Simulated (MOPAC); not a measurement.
Input for MOPAC: AM1 on NH3 (SMILES N).

```
AM1 1SCF PRECISE CHARGE=0 THREADS=1
H3N

N     -0.66815079 1     0.66360924 1     3.44828696 1
H     -1.64523583 1     0.83346544 1     3.65900531 1
H     -0.39788891 1    -0.19490788 1     3.91491591 1
H     -0.12908555 1     1.41890923 1     3.85653132 1
```

Program output:

```
*******************************************************************************
 **                                                                           **
 **                              MOPAC v23.2.5                                **
 **                                                                           **
 *******************************************************************************
 ** MOPAC's Digital Object Identifier: https://doi.org/10.5281/zenodo.6511958 **
 **                                                                           **
 ** Please cite the open-source release paper for use of this MOPAC version:  **
 ** J. E. Moussa and J. J. P. Stewart (2026)                                  **
 ** MOPAC: An open-source semiempirical molecular orbital program             **
 ** J. Open Source Softw., 11(119), 8025, https://doi.org/10.21105/joss.08025 **
 *******************************************************************************

                              AM1 CALCULATION RESULTS

 *******************************************************************************
 *  AM1        - The AM1 Hamiltonian to be used
 *
 *
 *
 *                 CHARGE ON SYSTEM = 0
 *
 *
 *
 *  PRECISE    - TIGHTER CRITERIA TO BE USED
 *  1SCF       - DO 1 SCF AND THEN STOP
 *  THREADS=1  - MULTI-THREADING NOT USED
 *  T=         - A TIME OF 172800.0 SECONDS REQUESTED
 *  DUMP=N     - RESTART FILE WRITTEN EVERY 7200.0 SECONDS REQUESTED
 *******************************************************************************
AM1 1SCF PRECISE CHARGE=0 THREADS=1
 H3N

   ATOM   CHEMICAL          X               Y               Z
  NUMBER   SYMBOL      (ANGSTROMS)     (ANGSTROMS)     (ANGSTROMS)

     1       N         -0.66815079  *   0.66360924  *   3.44828696  *
     2       H         -1.64523583  *   0.83346544  *   3.65900531  *
     3       H         -0.39788891  *  -0.19490788  *   3.91491591  *
     4       H         -0.12908555  *   1.41890923  *   3.85653132  *



          CARTESIAN COORDINATES

    NO.       ATOM           X           Y           Z

     1         N         -0.6682      0.6636      3.4483
     2         H         -1.6452      0.8335      3.6590
     3         H         -0.3979     -0.1949      3.9149
     4         H         -0.1291      1.4189      3.8565

  H: (AM1): M.J.S. DEWAR ET AL, J. AM. CHEM. SOC. 107 3902-3909 (1985)
  N: (AM1): M.J.S. DEWAR ET AL, J. AM. CHEM. SOC. 107 3902-3909 (1985)

           Empirical Formula: H3 N  =     4 atoms



      MOLECULAR POINT GROUP   :   C3v


      RHF CALCULATION, NO. OF DOUBLY OCCUPIED LEVELS = 4


 -------------------------------------------------------------------------------
 AM1 1SCF PRECISE CHARGE=0 THREADS=1
 H3N



     1SCF WAS SPECIFIED, SO BFGS WAS NOT USED
     SCF FIELD WAS ACHIEVED


                              AM1 CALCULATION
                                                       MOPAC v23.2.5 Linux




          FINAL HEAT OF FORMATION =         -6.93578 KCAL/MOL =     -29.01930 KJ/MOL


          COSMO AREA              =         47.82 SQUARE ANGSTROMS
          COSMO VOLUME            =         29.43 CUBIC ANGSTROMS

          IONIZATION POTENTIAL    =         10.528760 EV
          HOMO LUMO ENERGIES (EV) =        -10.529  4.137
          NO. OF FILLED LEVELS    =          4
          MOLECULAR WEIGHT        =         17.0304         POINT GROUP:  C3v

          MOLECULAR DIMENSIONS (Angstroms)

            Atom       Atom       Distance
            H     4    H     2     1.63721
            H     3    H     4     1.41752
            H     2    N     1     0.36683


          SCF CALCULATIONS        =          1





   ATOM   CHEMICAL          X               Y               Z
  NUMBER   SYMBOL      (ANGSTROMS)     (ANGSTROMS)     (ANGSTROMS)

     1       N         -0.66815079  *   0.66360924  *   3.44828696  *
     2       H         -1.64523583  *   0.83346544  *   3.65900531  *
     3       H         -0.39788891  *  -0.19490788  *   3.91491591  *
     4       H         -0.12908555  *   1.41890923  *   3.85653132  *

                             CARTESIAN COORDINATES

   1    N       -0.668150790     0.663609240     3.448286960
   2    H       -1.645235830     0.833465440     3.659005310
   3    H       -0.397888910    -0.194907880     3.914915910
   4    H       -0.129085550     1.418909230     3.856531320


           Empirical Formula: H3 N  =     4 atoms



      MOLECULAR POINT GROUP   :   C3v


                  EIGENVALUES
 -32.47008 -15.75285 -15.74951 -10.52876   4.13665   5.95378   5.95608


              NET ATOMIC CHARGES AND DIPOLE CONTRIBUTIONS

  ATOM NO.   TYPE          CHARGE      No. of ELECS.   s-Pop       p-Pop
    1          N          -0.375868        5.3759     1.60586     3.77001
    2          H           0.125271        0.8747     0.87473
    3          H           0.125255        0.8747     0.87475
    4          H           0.125342        0.8747     0.87466
 DIPOLE           X         Y         Z       TOTAL
 POINT-CHG.    -0.101     0.040     0.653     0.662
 HYBRID        -0.189     0.076     1.224     1.241
 SUM           -0.290     0.116     1.877     1.903


          ATOMIC ORBITAL ELECTRON POPULATIONS

     Atom    s        px        py        pz
    1  N   1.60586   1.08068   1.06967   1.61966
    2  H   0.87473
    3  H   0.87475
    4  H   0.87466

 **********************
 *                    *
 * JOB ENDED NORMALLY *
 *                    *
 **********************




 == MOPAC DONE ==
```

The run finished.

Cost: roughly 0.020 core-seconds.
